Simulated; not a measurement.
# CHB (triplet): inputs that go wrong at distance B1–C2 = 2.926 Å

3 inputs are run for CHB (triplet) as typed; the log has to tell whether the result can be used and what must change.

The runs use an electronic-structure code, Gaussian basis; the settings change from run to run.

12 further runs of the same task are left out: 1 for a known fault of the program, 8 that didn't finish, 3 set aside as unsound or not needed.

### Step 1. The system

The geometry derives from a PBE0/def2-TZVP stationary point (not a proven minimum). One bond is set to the value named and the two fragments are kept rigid.

3 atoms, charge 0, spin multiplicity 3.

Atoms are counted from 1 here; the program's logs count them from 0.

Bond lengths: C2–H3 1.071 Å.

### Step 2. Try 1

Input file in.yaml:

```yaml
crystal:
  periodic: [false, false, false]
  atoms:
    - {symbol: B, position_ang: [0.000000, 0.000000, 2.307601]}
    - {symbol: C, position_ang: [0.000000, 0.000000, -0.618399]}
    - {symbol: H, position_ang: [0.000000, 0.000000, -1.689201]}
basis:
  gaussian: {orbitals: cc-pVDZ}
magnetization: {spin_polarized: false, initial_magnetization: 2}
correlation: {method: fic_mrcisd_q, electrons: outside_noble_gas, active_space: {window: {electrons: 2, orbitals: 1}}}
```

Launch:

```console
dft run in.yaml --threads 1 --pin off --events-out ev --progress --plain --max-ram 2393MiB
```

Output:

```text
Functional definition: HF
  name "HF"
  cite "Fock, Z. Phys. 61, 126 (1930) doi:10.1007/BF01340294"
  parent pbe
  exchange = exact_x
  correlation = 0
310 factors; integrals over basis functions are off by at most 7.4e-4 eV
mean field evaluation 1: about -1705.4833 eV, gradient 1.7e1 eV
mean field evaluation 2: about -1705.4834 eV, gradient 1.7e1 eV
mean field evaluation 4: about -1698.7004 eV, gradient 3.0e1 eV
mean field evaluation 8: about -1706.4775 eV, gradient 1.1e1 eV
mean field evaluation 16: about -1707.4388 eV, gradient 1.3e-2 eV
mean field evaluation 32: about -1708.7834 eV, gradient 3.2e-6 eV
mean field evaluation 64: about -1708.7834 eV, gradient 4.5e-2 eV
mean field evaluation 96: about -1708.7140 eV, gradient 3.5e-2 eV
mean field evaluation 128: about -1704.9863 eV, gradient 2.0e-1 eV
mean field evaluation 160: about -1708.7142 eV, gradient 2.1e-1 eV
mean field evaluation 192: about -1708.7147 eV, gradient 3.1e-3 eV
mean field evaluation 224: about -1707.4388 eV, gradient 3.1e-2 eV
mean field -1708.78341319 eV, -62.7966321796 hartree, gradient 2.6e-6 eV, S^2 2.000000; 21 other end points of the search recorded, 0 dependent functions left out
reference -1708.78341319 eV, -62.7966321796 hartree; 7, 5 occupied and 26, 28 virtual orbitals, 310 factors
Error: 2 electrons in 1 orbitals form no window around the highest filled level of the reference
```

It took 0.48 s on 1 thread of Arm Neoverse V2, shared host.

**Diagnosis.** The run stopped with an error. The active window can't be built from these electrons and orbitals. Fix: choose counts that fit the spin, the electrons and the basis.

### Step 3. Try 2

Input file in.yaml:

```yaml
crystal:
  periodic: [false, false, false]
  atoms:
    - {symbol: B, position_ang: [0.000000, 0.000000, 2.307601]}
    - {symbol: C, position_ang: [0.000000, 0.000000, -0.618399]}
    - {symbol: H, position_ang: [0.000000, 0.000000, -1.689201]}
basis:
  gaussian: {orbitals: def2-SVPD, point_charges: [{charge: 1.00, position_ang: [2.641, -0.745, 0.890]}]}
magnetization: {spin_polarized: false, initial_magnetization: 2}
hamiltonian: {pseudopotentials: {relativity: none}}
correlation: {method: sc_nevpt2, electrons: outside_noble_gas}
scf: {lower_state_search: full}
```

Launched as before.

Output:

```text
Error: this correlation method needs an active space: name one as the reference
```

It took 0.03 s on 1 thread of Arm Neoverse V2, shared host.

Diagnosis: The run was refused. This method needs an active space and has none. Fix: add an active_space block.

### Step 4. Try 3

Input file in.yaml:

```yaml
crystal:
  periodic: [false, false, false]
  atoms:
    - {symbol: B, position_ang: [0.000000, 0.000000, 2.307601]}
    - {symbol: C, position_ang: [0.000000, 0.000000, -0.618399]}
    - {symbol: H, position_ang: [0.000000, 0.000000, -1.689201]}
basis:
  gaussian: {orbitals: def2-TZVPP}
magnetization: {spin_polarized: false, initial_magnetization: 2}
correlation: {method: ccsdtq, electrons: all}
```

The command is unchanged.

Output:

```text
Functional definition: HF
  name "HF"
  cite "Fock, Z. Phys. 61, 126 (1930) doi:10.1007/BF01340294"
  parent pbe
  exchange = exact_x
  correlation = 0
876 factors; integrals over basis functions are off by at most 1.9e-7 eV
mean field evaluation 1: about -1705.9216 eV, gradient 1.8e1 eV
mean field evaluation 2: about -1705.9219 eV, gradient 1.8e1 eV
mean field evaluation 4: about -1705.5789 eV, gradient 1.4e1 eV
mean field evaluation 8: about -1707.3860 eV, gradient 7.2e0 eV
mean field evaluation 16: about -1707.8682 eV, gradient 4.9e-2 eV
mean field evaluation 32: about -1707.8163 eV, gradient 2.3e0 eV
mean field evaluation 64: about -1709.0853 eV, gradient 2.2e-1 eV
mean field evaluation 96: about -1699.3962 eV, gradient 2.2e1 eV
mean field evaluation 128: about -1708.6197 eV, gradient 3.0e-1 eV
mean field evaluation 160: about -1709.0823 eV, gradient 5.4e-2 eV
mean field evaluation 192: about -1709.0799 eV, gradient 4.7e-1 eV
mean field evaluation 224: about -1708.5825 eV, gradient 4.1e-2 eV
mean field evaluation 256: about -1701.2680 eV, gradient 1.6e0 eV
mean field evaluation 288: about -1705.3649 eV, gradient 2.5e-2 eV
mean field evaluation 320: about -1709.0830 eV, gradient 7.6e-2 eV
mean field evaluation 352: about -1708.5796 eV, gradient 4.1e-1 eV
mean field evaluation 384: about -1701.7728 eV, gradient 1.5e1 eV
mean field evaluation 416: about -1709.0121 eV, gradient 3.4e-4 eV
mean field evaluation 448: about -1709.0831 eV, gradient 1.3e-3 eV
mean field evaluation 480: about -1705.5971 eV, gradient 4.0e-1 eV
mean field evaluation 512: about -1705.6896 eV, gradient 1.3e0 eV
mean field evaluation 544: about -1705.3649 eV, gradient 4.6e-3 eV
mean field evaluation 576: about -1705.3649 eV, gradient 1.2e-3 eV
mean field evaluation 608: about -1709.0831 eV, gradient 5.4e-4 eV
mean field evaluation 640: about -1708.4713 eV, gradient 3.1e0 eV
mean field evaluation 672: about -1705.0984 eV, gradient 4.5e-1 eV
mean field evaluation 704: about -1705.7096 eV, gradient 6.7e-1 eV
mean field evaluation 736: about -1708.5974 eV, gradient 3.8e0 eV
mean field evaluation 768: about -1708.5811 eV, gradient 3.6e-4 eV
mean field evaluation 800: about -1705.3649 eV, gradient 3.3e-2 eV
mean field evaluation 832: about -1708.5802 eV, gradient 3.9e-1 eV
mean field evaluation 864: about -1702.0724 eV, gradient 4.9e-2 eV
mean field evaluation 896: about -1709.0831 eV, gradient 3.8e-4 eV
mean field evaluation 928: about -1705.0984 eV, gradient 3.9e-2 eV
mean field evaluation 960: about -1705.7151 eV, gradient 6.5e-2 eV
mean field -1709.08308343 eV, -62.8076448580 hartree, gradient 2.9e-6 eV, S^2 2.000000; 23 other end points of the search recorded, 0 dependent functions left out
mean field evaluation 992: about -1706.8986 eV, gradient 1.2e1 eV
mean field evaluation 1024: about -1709.6954 eV, gradient 1.2e-6 eV
mean field evaluation 1056: about -1708.5094 eV, gradient 2.2e0 eV
mean field evaluation 1088: about -1709.6904 eV, gradient 2.7e-1 eV
mean field evaluation 1120: about -1709.2457 eV, gradient 5.7e-2 eV
mean field evaluation 1152: about -1709.6932 eV, gradient 4.4e-1 eV
mean field evaluation 1184: about -1709.2276 eV, gradient 5.4e-1 eV
mean field evaluation 1216: about -1706.6714 eV, gradient 1.0e1 eV
determinant -1709.08308343 eV, -62.8076448580 hartree, with singles and doubles -1715.54599879 eV, -63.0451526166 hartree
determinant -1709.01208590 eV, -62.8050357467 hartree, with singles and doubles -1715.44864101 eV, -63.0415747842 hartree
determinant -1708.58106467 eV, -62.7891960087 hartree, with singles and doubles -1715.11085491 eV, -63.0291613740 hartree
determinant -1707.86825425 eV, -62.7630007092 hartree, with singles and doubles -1715.26306895 eV, -63.0347551368 hartree
determinant -1707.80761131 eV, -62.7607721222 hartree, with singles and doubles -1715.19247060 eV, -63.0321606952 hartree
determinant -1705.71516364 eV, -62.6838760884 hartree, with singles and doubles -1712.13690596 eV, -62.9198707658 hartree
determinant -1705.59952069 eV, -62.6796262886 hartree, with singles and doubles -1712.03294685 eV, -62.9160503392 hartree
determinant -1705.36491010 eV, -62.6710045083 hartree, with singles and doubles -1711.78279047 eV, -62.9068572616 hartree
determinant -1709.08308343 eV, -62.8076448580 hartree, with singles and doubles -1715.42663756 eV, -63.0407661724 hartree
determinant -1709.01208590 eV, -62.8050357467 hartree, with singles and doubles -1715.33099490 eV, -63.0372513695 hartree
determinant -1708.58106467 eV, -62.7891960087 hartree, with singles and doubles -1714.97849832 eV, -63.0242973592 hartree
determinant -1707.86825425 eV, -62.7630007092 hartree, with singles and doubles -1715.15348418 eV, -63.0307279709 hartree
determinant -1707.80761131 eV, -62.7607721222 hartree, with singles and doubles -1715.08020773 eV, -63.0280351109 hartree
determinant -1709.08308343 eV, -62.8076448580 hartree, with singles and doubles -1715.43954768 eV, -63.0412406105 hartree
determinant -1709.01208590 eV, -62.8050357467 hartree, with singles and doubles -1715.33106335 eV, -63.0372538849 hartree
determinant -1708.58106467 eV, -62.7891960087 hartree, with singles and doubles -1714.97880739 eV, -63.0243087171 hartree
determinant -1707.86825425 eV, -62.7630007092 hartree, with singles and doubles -1715.19394736 eV, -63.0322149651 hartree
determinant -1707.80761131 eV, -62.7607721222 hartree, with singles and doubles -1715.13322594 eV, -63.0299834942 hartree
mean field evaluation 1248: about -1709.0831 eV, gradient 4.9e-6 eV
determinant -1706.67141929 eV, -62.7190178353 hartree, with singles and doubles -1715.25291387 eV, -63.0343819445 hartree
determinant -1706.67141929 eV, -62.7190178353 hartree, with singles and doubles -1715.24773348 eV, -63.0341915689 hartree
unrestricted determinant -1709.69541102 eV, -62.8301474820 hartree, S^2 2.8727
reference -1707.86825425 eV, -62.7630007092 hartree; 7, 5 occupied and 69, 71 virtual orbitals, 876 factors
Error: with its amplitudes the run needs 45.66 GiB of memory by its plan, which may be too low or too high, and 2.33 GiB are given
refused for memory
```

Wall time 65 s (1 thread of Arm Neoverse V2, shared host); peak memory 0.45 GiB.

What is wrong: The run was refused for memory. The method is too large for the memory allowed. Fix: freeze cores, shrink the basis or take a lower level.

### Step 5. Summary

| try | level | ended | cause | time |
| --- | --- | --- | --- | --- |
| 1 | MRCISD+Q(2,1)/cc-pVDZ | stopped by an error | the active window can't be built from these electrons and orbitals | 0.48 s |
| 2 | 'sc_nevpt2'/def2-SVPD | refused | this method needs an active space and has none | 0.03 s |
| 3 | CCSDTQ on ROHF/def2-TZVPP | out of memory | the method is too large for the memory allowed | 65 s |

1 stopped by an error, 1 refused, 1 out of memory.
